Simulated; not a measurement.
# BH₂− (singlet): the correlation ladder at distance B1–H2 = 2.307 Å, 6-31++G**

How much of the correlation energy of BH₂− (singlet) does each wave-function method recover here?

Computed with an electronic-structure code, Gaussian basis. Level: 6-31++G**, core rule «outside noble gas», up to 1 orbitals frozen.

Plan: UHF; CCSD(T) on RHF; CCSD(T) on UHF; BCCD(T) on RHF; CISD; CCSDT(Q) on RHF; CCSDT(Q) on UHF; CCSDTQ on RHF; CASSCF and MRCISD+Q, 2 electrons in 2 orbitals; CASSCF and NEVPT2, 2 electrons in 2 orbitals; CASSCF and MRCISD+Q, 6 electrons in 6 orbitals; CASSCF and NEVPT2, 6 electrons in 6 orbitals; Full CI.

16 further runs of the same task are left out: 2 for a known fault of the program, 13 that didn't finish, 1 set aside as unsound or not needed.

**1. The geometry**

The geometry derives from a PBE0/def2-TZVPD stationary point (not a proven minimum). One bond is set to the value named and the two fragments are kept rigid.

3 atoms, charge -1, spin multiplicity 1.

Atoms are counted from 1 here; the program's logs count them from 0.

Bond lengths: B1–H3 1.247 Å.

In the tables R marks a restricted determinant and U an unrestricted one; 'pair' is the active space of 2 electrons in 2 orbitals; 'valence' is the active space of 6 electrons in 6 orbitals; energies count from the table's Hartree-Fock row.

**2. UHF**

Input file in.yaml:

```yaml
crystal:
  periodic: [false, false, false]
  atoms:
    - {symbol: B, position_ang: [0.000000, -0.175791, 0.064717]}
    - {symbol: H, position_ang: [0.000000, 1.276319, -1.727941]}
    - {symbol: H, position_ang: [0.000000, 0.609191, 1.033793]}
basis:
  gaussian: {orbitals: "6-31++G**"}
total_charge: -1
magnetization: {spin_polarized: true, initial_magnetization: 0}
hamiltonian: {xc: hf}
output: {orbitals: {seedname: orbitals}}
```

Command:

```bash
$ dft run in.yaml --threads 1 --pin off --events-out ev --progress --plain --max-ram 2393MiB
```

What it wrote:

```text
Functional definition: HF
  name "HF"
  cite "Fock, Z. Phys. 61, 126 (1930) doi:10.1007/BF01340294"
  parent pbe
  exchange = exact_x
  correlation = 0
349 factors; their error is unknown
mean field evaluation 1: about -696.2680 eV, gradient 9.7e0 eV
mean field evaluation 2: about -697.5766 eV, gradient 3.3e0 eV
mean field evaluation 4: about -697.7437 eV, gradient 3.1e-1 eV
mean field evaluation 8: about -697.7453 eV, gradient 8.8e-2 eV
mean field evaluation 16: about -697.7808 eV, gradient 1.7e0 eV
mean field evaluation 32: about -697.7454 eV, gradient 5.2e-4 eV
mean field evaluation 64: about -693.3070 eV, gradient 3.7e0 eV
mean field evaluation 96: about -697.7481 eV, gradient 1.1e-1 eV
mean field -697.92977678 eV, -25.6484462228 hartree, gradient 1.8e-5 eV, S^2 0.519227; 6 other end points of the search recorded, 0 dependent functions left out
reference -697.92977678 eV, -25.6484462228 hartree; 4, 4 occupied and 27, 27 virtual orbitals, 349 factors
Total energy: -697.92977678 eV, -25.6484462228 hartree
```

Wall time 0.24 s (1 thread of Arm Neoverse V1, shared host).

From the report: ⟨S²⟩ of the determinant 0.519 (pure singlet: 0.00). The determinant is far from a pure spin state, so its energy mixes those of several spin states (harmless only where they are near-degenerate, as at dissociation).

The unrestricted solution breaks the spin symmetry, so the restricted determinant is unstable here.

**3. CCSD(T) on RHF**

in.yaml: that of step 2 with these lines changed.

```diff
@@ -9,4 +9,4 @@
 total_charge: -1
-magnetization: {spin_polarized: true, initial_magnetization: 0}
-hamiltonian: {xc: hf}
-output: {orbitals: {seedname: orbitals}}
+magnetization: {spin_polarized: false}
+correlation: {method: ccsd_t, electrons: outside_noble_gas}
+output: {forces: true}
```

Launched as before.

What it wrote (excerpt; [...] marks lines left out):

```text
Functional definition: HF
  name "HF"
  cite "Fock, Z. Phys. 61, 126 (1930) doi:10.1007/BF01340294"
  parent pbe
[...]
277 factors; integrals over basis functions are off by at most 8.6e-4 eV
[...]
mean field -697.74536657 eV, -25.6416692727 hartree, gradient 9.5e-6 eV, S^2 0.000000; 0 other end points of the search recorded, 0 dependent functions left out; unrestricted orbitals would lower it
1 core orbitals not correlated: weight in the atoms' cores, before any rotation towards them, 1.000 or more for the frozen orbitals, at most 0.000 for the correlated occupied ones
reference -697.74536657 eV, -25.6416692727 hartree; 3, 3 occupied and 27, 27 virtual orbitals, 277 factors
second order -2.36450256 eV of doubles, -0.00000000 eV of singles
cycle   1  -2.83234094 eV  change   -4.7e-1 eV  update   8.4e-2
[...]
cycle  14  -3.17936896 eV  change    1.8e-6 eV  update   9.4e-7
perturbative correction -0.10913729 eV, -0.0040107216 hartree
[...]
Total energy: -701.03387283 eV, -25.7625196486 hartree
Atom 0 at     0.000000    -0.175791     0.064717 Å, force    -0.000000     0.276827    -0.797402 eV/Å
Atom 1 at     0.000000     1.276319    -1.727941 Å, force     0.000000    -0.591817     1.109576 eV/Å
Atom 2 at     0.000000     0.609191     1.033793 Å, force    -0.000000     0.314990    -0.312174 eV/Å
Dipole moment:     0.000000    -0.135224     0.839313 e Å
```

It took 0.45 s on 1 thread of Arm Neoverse V1, shared host.

From the report: correlation -3.2885 eV; T1 0.034; largest double amplitude 0.12.

**4. CCSD(T) on UHF**

in.yaml: that of step 3 with these lines changed.

```diff
@@ -9,3 +9,3 @@
 total_charge: -1
-magnetization: {spin_polarized: false}
+magnetization: {spin_polarized: true, initial_magnetization: 0}
 correlation: {method: ccsd_t, electrons: outside_noble_gas}
```

The command is unchanged.

What it wrote (excerpt; [...] marks lines left out):

```text
Functional definition: HF
  name "HF"
  cite "Fock, Z. Phys. 61, 126 (1930) doi:10.1007/BF01340294"
  parent pbe
[...]
277 factors; integrals over basis functions are off by at most 8.6e-4 eV
[...]
mean field -697.92975482 eV, -25.6484454157 hartree, gradient 5.3e-6 eV, S^2 0.519220; 11 other end points of the search recorded, 0 dependent functions left out
determinant -697.92975482 eV, -25.6484454157 hartree, with singles and doubles -700.82352855 eV, -25.7547896390 hartree
determinant -697.12936941 eV, -25.6190317945 hartree, with singles and doubles -699.80305675 eV, -25.7172879918 hartree
determinant -695.08975206 eV, -25.5440772396 hartree, with singles and doubles -697.25833360 eV, -25.6237711411 hartree
determinant -697.74536657 eV, -25.6416692727 hartree, with singles and doubles -700.92557407 eV, -25.7585397425 hartree
1 core orbitals not correlated: weight in the atoms' cores, before any rotation towards them, 1.000 or more for the frozen orbitals, at most 0.000 for the correlated occupied ones
reference -697.92975482 eV, -25.6484454157 hartree; 3, 3 occupied and 27, 27 virtual orbitals, 277 factors
second order -2.08369513 eV of doubles, -0.00000000 eV of singles
cycle   1  -2.87246694 eV  change   -1.2e-1 eV  update   3.0e-2
[...]
cycle  23  -2.98348081 eV  change   -1.7e-7 eV  update   1.5e-7
perturbative correction -0.11162390 eV, -0.0041021026 hartree
[...]
Total energy: -701.02485953 eV, -25.7621884159 hartree
Atom 0 at     0.000000    -0.175791     0.064717 Å, force    -0.000000     0.252232    -0.801854 eV/Å
Atom 1 at     0.000000     1.276319    -1.727941 Å, force     0.000000    -0.583936     1.107441 eV/Å
Atom 2 at     0.000000     0.609191     1.033793 Å, force     0.000000     0.331705    -0.305588 eV/Å
Dipole moment:    -0.000000    -0.130769     0.841098 e Å
```

It took 1.8 s on 1 thread of Arm Neoverse V1, shared host.

From the report: ⟨S²⟩ of the determinant 0.519 (pure singlet: 0.00); correlation -3.0951 eV; T1 0.131; largest double amplitude 0.13. The determinant is far from a pure spin state, so its energy mixes those of several spin states (harmless only where they are near-degenerate, as at dissociation).

**5. BCCD(T) on RHF**

in.yaml: that of step 4 with these lines changed.

```diff
@@ -9,4 +9,3 @@
 total_charge: -1
-magnetization: {spin_polarized: true, initial_magnetization: 0}
-correlation: {method: ccsd_t, electrons: outside_noble_gas}
-output: {forces: true}
+magnetization: {spin_polarized: false}
+correlation: {method: bccd_t, electrons: outside_noble_gas}
```

Same command.

What it wrote (excerpt; [...] marks lines left out):

```text
Functional definition: HF
  name "HF"
  cite "Fock, Z. Phys. 61, 126 (1930) doi:10.1007/BF01340294"
  parent pbe
[...]
277 factors; integrals over basis functions are off by at most 8.6e-4 eV
[...]
mean field -697.74536657 eV, -25.6416692727 hartree, gradient 9.5e-6 eV, S^2 0.000000; 0 other end points of the search recorded, 0 dependent functions left out; unrestricted orbitals would lower it
1 core orbitals not correlated: weight in the atoms' cores, before any rotation towards them, 1.000 or more for the frozen orbitals, at most 0.000 for the correlated occupied ones
reference -697.74536657 eV, -25.6416692727 hartree; 3, 3 occupied and 27, 27 virtual orbitals, 277 factors
second order -2.36450256 eV of doubles, -0.00000000 eV of singles
cycle   1  -2.84786818 eV  change   -4.8e-1 eV  update   8.4e-2
[...]
cycle  13  -3.16549329 eV  change   -9.0e-7 eV  update   3.2e-6
perturbative correction -0.12204932 eV, -0.0044852297 hartree
Total energy: -701.03290917 eV, -25.7624842350 hartree
```

It took 0.36 s on 1 thread of Arm Neoverse V1, shared host.

From the report: correlation -3.2875 eV; largest double amplitude 0.11.

**6. CISD**

in.yaml: that of step 5 with these lines changed.

```diff
@@ -9,3 +9,2 @@
 total_charge: -1
-magnetization: {spin_polarized: false}
-correlation: {method: bccd_t, electrons: outside_noble_gas}
+correlation: {active_space: {ras: {orbitals: [3, 0, 27], electrons: 6, max_holes: 2, max_particles: 2}, fixed_orbitals: true}}
```

Launched as before.

What it wrote:

```text
Functional definition: HF
  name "HF"
  cite "Fock, Z. Phys. 61, 126 (1930) doi:10.1007/BF01340294"
  parent pbe
  exchange = exact_x
  correlation = 0
277 factors; integrals over basis functions are off by at most 8.6e-4 eV
mean field evaluation 1: about -696.2685 eV, gradient 1.4e1 eV
mean field evaluation 2: about -696.2689 eV, gradient 1.4e1 eV
mean field evaluation 4: about -697.7007 eV, gradient 1.6e0 eV
mean field evaluation 8: about -697.7454 eV, gradient 1.0e-3 eV
mean field evaluation 16: about -697.5742 eV, gradient 4.6e0 eV
mean field -697.74536657 eV, -25.6416692727 hartree, gradient 9.5e-6 eV, S^2 0.000000; 0 other end points of the search recorded, 0 dependent functions left out
reference -697.74536657 eV, -25.6416692727 hartree; 4, 4 occupied and 27, 27 virtual orbitals, 277 factors
state -700.75494114 eV, -25.7522690981 hartree
Total energy: -700.75494114 eV, -25.7522690981 hartree
```

Run time: 0.39 s. Hardware: 1 thread of Arm Neoverse V1, shared host.

From the report: 5,428 determinants.

**7. CCSDT(Q) on RHF**

in.yaml: that of step 6 with these lines changed.

```diff
@@ -9,2 +9,3 @@
 total_charge: -1
-correlation: {active_space: {ras: {orbitals: [3, 0, 27], electrons: 6, max_holes: 2, max_particles: 2}, fixed_orbitals: true}}
+magnetization: {spin_polarized: false}
+correlation: {method: ccsdt_q, electrons: outside_noble_gas}
```

Launched as before.

What it wrote (excerpt; [...] marks lines left out):

```text
Functional definition: HF
  name "HF"
  cite "Fock, Z. Phys. 61, 126 (1930) doi:10.1007/BF01340294"
  parent pbe
[...]
500 factors; integrals over basis functions are off by at most 1.9e-7 eV
[...]
mean field -697.74540839 eV, -25.6416708096 hartree, gradient 9.6e-6 eV, S^2 0.000000; 0 other end points of the search recorded, 0 dependent functions left out; unrestricted orbitals would lower it
1 core orbitals not correlated: weight in the atoms' cores, before any rotation towards them, 1.000 or more for the frozen orbitals, at most 0.000 for the correlated occupied ones
reference -697.74540839 eV, -25.6416708096 hartree; 3, 3 occupied and 27, 27 virtual orbitals, 500 factors
second order -2.36455423 eV of doubles, -0.00000000 eV of singles
cycle   1  -2.83235301 eV  change   -4.7e-1 eV  update   8.8e-2
[...]
cycle  19  -3.32068968 eV  change   -5.0e-7 eV  update   2.5e-7
perturbative correction -0.00316033 eV, -0.0001161402 hartree
Total energy: -701.06925841 eV, -25.7638200446 hartree
```

Run time: 1.2 s. Hardware: 1 thread of Arm Neoverse V1, shared host.

From the report: correlation -3.3239 eV; T1 0.037; largest double amplitude 0.13.

**8. CCSDT(Q) on UHF**

in.yaml: that of step 7 with these lines changed.

```diff
@@ -9,3 +9,3 @@
 total_charge: -1
-magnetization: {spin_polarized: false}
+magnetization: {spin_polarized: true, initial_magnetization: 0}
 correlation: {method: ccsdt_q, electrons: outside_noble_gas}
```

Launched as before.

What it wrote (excerpt; [...] marks lines left out):

```text
Functional definition: HF
  name "HF"
  cite "Fock, Z. Phys. 61, 126 (1930) doi:10.1007/BF01340294"
  parent pbe
[...]
500 factors; integrals over basis functions are off by at most 1.9e-7 eV
[...]
mean field -697.92981512 eV, -25.6484476318 hartree, gradient 5.4e-6 eV, S^2 0.519242; 10 other end points of the search recorded, 0 dependent functions left out
determinant -697.92981512 eV, -25.6484476318 hartree, with singles and doubles -700.81899475 eV, -25.7546230249 hartree
determinant -697.12942025 eV, -25.6190336629 hartree, with singles and doubles -699.80079491 eV, -25.7172048707 hartree
determinant -697.74540839 eV, -25.6416708096 hartree, with singles and doubles -700.92561805 eV, -25.7585413590 hartree
1 core orbitals not correlated: weight in the atoms' cores, before any rotation towards them, 1.000 or more for the frozen orbitals, at most 0.000 for the correlated occupied ones
reference -697.92981512 eV, -25.6484476318 hartree; 3, 3 occupied and 27, 27 virtual orbitals, 500 factors
second order -2.08372003 eV of doubles, -0.00000000 eV of singles
cycle   1  -2.49931414 eV  change   -4.2e-1 eV  update   8.3e-2
[...]
cycle  28  -3.13517374 eV  change   -1.2e-7 eV  update   2.4e-7
perturbative correction -0.00491246 eV, -0.0001805297 hartree
Total energy: -701.06990132 eV, -25.7638436714 hartree
```

It took 6 s on 1 thread of Arm Neoverse V1, shared host.

From the report: ⟨S²⟩ of the determinant 0.519 (pure singlet: 0.00); correlation -3.1401 eV; T1 0.147; largest double amplitude 0.15. The determinant is far from a pure spin state, so its energy mixes those of several spin states (harmless only where they are near-degenerate, as at dissociation).

(Continued in part 2 of 2.)
